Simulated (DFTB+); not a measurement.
DFTB+ input (SCC-DFTB): The folder sk holds the Slater-Koster set scc that CP2K ships.

```
Geometry = xyzFormat {
10

N      0.01661981    -0.02999986     1.39162225
C     -0.01543844    -0.07018388    -1.37864102
C     -0.00321387     1.11294563     0.70125942
C      0.01978865    -1.16819845     0.66438837
C      0.00495939    -1.32735553    -0.74026160
C     -0.01980593     1.14405432    -0.68702450
H     -0.02881825    -0.01569131    -2.47237714
H     -0.00590766     2.03625053     1.28067660
H      0.03638505    -2.06029569     1.29842183
H     -0.03573655     2.10216299    -1.20640101
}
Hamiltonian = DFTB {
  SCC = Yes
  SCCTolerance = 1e-8
  MaxSCCIterations = 300
  Charge = -1
  SlaterKosterFiles = Type2FileNames {
    Prefix = "sk/"
    Separator = ""
    Suffix = ".spl"
    LowerCaseTypeName = Yes
  }
  MaxAngularMomentum {
    C = "p"
    H = "s"
    N = "p"
  }
  Filling = Fermi { Temperature [K] = 0 }
}
ParserOptions { ParserVersion = 14 }
```

Output:

```
|===============================================================================
|
|  DFTB+ development version
|
|  Copyright (C) 2006 - 2025  DFTB+ developers group
|
|===============================================================================
|
|  When publishing results obtained with DFTB+, please cite the following
|  reference:
|
|    Recent Developments in DFTB+, a Software Package for Efficient Atomistic
|    Quantum Mechanical Simulations, J. Phys. Chem. A 129, 5373−5390 (2025).
|    [https://doi.org/10.1021/acs.jpca.5c01146]
|
|  You should also cite additional publications crediting the parametrization
|  data you use. Please consult the documentation of the SK-files for the
|  references.
|
|===============================================================================

Reading input file 'dftb_in.hsd'
Parser version: 14

--------------------------------------------------------------------------------
Reading SK-files:
./sk/nn.spl
./sk/nc.spl
./sk/nh.spl
./sk/cc.spl
./sk/ch.spl
./sk/hh.spl
Done.

Processed input in HSD format written to 'dftb_pin.hsd'

Starting initialization...
--------------------------------------------------------------------------------
WARNING!
-> Dipole printed for a charged system : origin dependent quantity
Mode:                        Static calculation
Self consistent charges:     Yes
SCC-tolerance:                 0.100000E-07
Max. scc iterations:                    300
Shell resolved Hubbard:      No
Spin polarisation:           No
Nr. of up electrons:            15.000000
Nr. of down electrons:          15.000000
Periodic boundaries:         No
Electronic solver:           Relatively robust
Mixer:                       Broyden mixer
Mixing parameter:                  0.200000
Nr. of chrg. vec. in memory:            300
Max. SCC-cycles:                        300
Electronic temperature:              0.100000E-07 H      0.272114E-06 eV
Initial charges:             Set automatically (system chrg:  -0.100E+01)
Included shells:             N:  s, p
                             C:  s, p
                             H:  s
Extra options:
                             Mulliken analysis

--------------------------------------------------------------------------------

***  Geometry step: 0

 iSCC Total electronic   Diff electronic      SCC error
    1   -0.12844707E+02    0.00000000E+00    0.88300819E+00
    2   -0.12876304E+02   -0.12844707E+02    0.50679667E+00
    3   -0.12887084E+02   -0.31596965E-01    0.92651261E-01
    4   -0.12887702E+02   -0.10779833E-01    0.93380972E-02
    5   -0.12887705E+02   -0.61874722E-03    0.60153382E-02
    6   -0.12887707E+02   -0.29539009E-05    0.77995567E-03
    7   -0.12887707E+02   -0.17024293E-05    0.16247212E-03
    8   -0.12887707E+02   -0.11757194E-06    0.34080001E-04
    9   -0.12887707E+02   -0.33544030E-08    0.10372764E-04
   10   -0.12887707E+02   -0.18302337E-09    0.24233247E-05
   11   -0.12887707E+02   -0.98001607E-11    0.61334984E-06
   12   -0.12887707E+02   -0.33750780E-12    0.12565034E-07
>> Charges saved for restart in charges.bin
   13   -0.12887707E+02   -0.15987212E-13    0.15496853E-08

Total Energy:                      -12.4155537814 H         -337.8444 eV
Extrapolated to 0K:                -12.4155537814 H         -337.8444 eV
Total Mermin free energy:          -12.4155537814 H         -337.8444 eV
Force related energy:              -12.4155537814 H         -337.8444 eV

 Fermi distribution function

Calculation with static geometry

********************************************************************************
 iSCC Total electronic   Diff electronic      SCC error
   13   -0.12887707E+02   -0.15987212E-13    0.15496853E-08
********************************************************************************

 Total charge:    -1.00000000

 Atomic gross charges (e)
 Atom           Charge
    1      -0.30698297
    2       0.00245204
    3       0.02181784
    4       0.10995194
    5      -0.57382516
    6      -0.15736459
    7      -0.02702270
    8      -0.02214373
    9      -0.04788211
   10       0.00099945

Nr. of electrons (up):     30.00000000
Atom populations (up)
 Atom       Population
    1       5.30698297
    2       3.99754796
    3       3.97818216
    4       3.89004806
    5       4.57382516
    6       4.15736459
    7       1.02702270
    8       1.02214373
    9       1.04788211
   10       0.99900055

l-shell populations (up)
 Atom Sh.   l       Population
    1   1   0       1.49564428
    1   2   1       3.81133870
    2   1   0       1.20505320
    2   2   1       2.79249475
    3   1   0       1.16444740
    3   2   1       2.81373476
    4   1   0       1.18306357
    4   2   1       2.70698449
    5   1   0       1.45920493
    5   2   1       3.11462023
    6   1   0       1.20811090
    6   2   1       2.94925369
    7   1   0       1.02702270
    8   1   0       1.02214373
    9   1   0       1.04788211
   10   1   0       0.99900055

Orbital populations (up)
 Atom Sh.   l   m       Population  Label
    1   1   0   0       1.49564428  s
    1   2   1  -1       1.02432241  p_y
    1   2   1   0       1.61646920  p_z
    1   2   1   1       1.17054708  p_x
    2   1   0   0       1.20505320  s
    2   2   1  -1       0.92722244  p_y
    2   2   1   0       0.89271378  p_z
    2   2   1   1       0.97255853  p_x
    3   1   0   0       1.16444740  s
    3   2   1  -1       0.88373535  p_y
    3   2   1   0       0.89066014  p_z
    3   2   1   1       1.03933927  p_x
    4   1   0   0       1.18306357  s
    4   2   1  -1       0.85788680  p_y
    4   2   1   0       0.91150144  p_z
    4   2   1   1       0.93759625  p_x
    5   1   0   0       1.45920493  s
    5   2   1  -1       1.32950962  p_y
    5   2   1   0       1.00190276  p_z
    5   2   1   1       0.78320784  p_x
    6   1   0   0       1.20811090  s
    6   2   1  -1       0.91790292  p_y
    6   2   1   0       0.93462731  p_z
    6   2   1   1       1.09672346  p_x
    7   1   0   0       1.02702270  s
    8   1   0   0       1.02214373  s
    9   1   0   0       1.04788211  s
   10   1   0   0       0.99900055  s

Fermi level:                         0.1252043950 H            3.4070 eV
Band energy:                        -5.1697117374 H         -140.6750 eV
TS:                                  0.0000000000 H            0.0000 eV
Band free energy (E-TS):            -5.1697117374 H         -140.6750 eV
Extrapolated E(0K):                 -5.1697117374 H         -140.6750 eV
Input / Output electrons (q):     30.0000000000     30.0000000000

Energy H0:                         -13.0328948059 H         -354.6431 eV
Energy SCC:                          0.1451875502 H            3.9508 eV
Total Electronic energy:           -12.8877072557 H         -350.6924 eV
Repulsive energy:                    0.4721534743 H           12.8479 eV
Total energy:                      -12.4155537814 H         -337.8444 eV
Extrapolated to 0:                 -12.4155537814 H         -337.8444 eV
Total Mermin free energy:          -12.4155537814 H         -337.8444 eV
Force related energy:              -12.4155537814 H         -337.8444 eV

Non-constrained calculation

SCC converged

Warning: dipole moment is not defined absolutely!
Dipole moment:   -0.00686271    1.02535823    0.31319265 au
Dipole moment:   -0.01744327    2.60620088    0.79605637 Debye
```

The dipole moment of an ion depends on the origin.
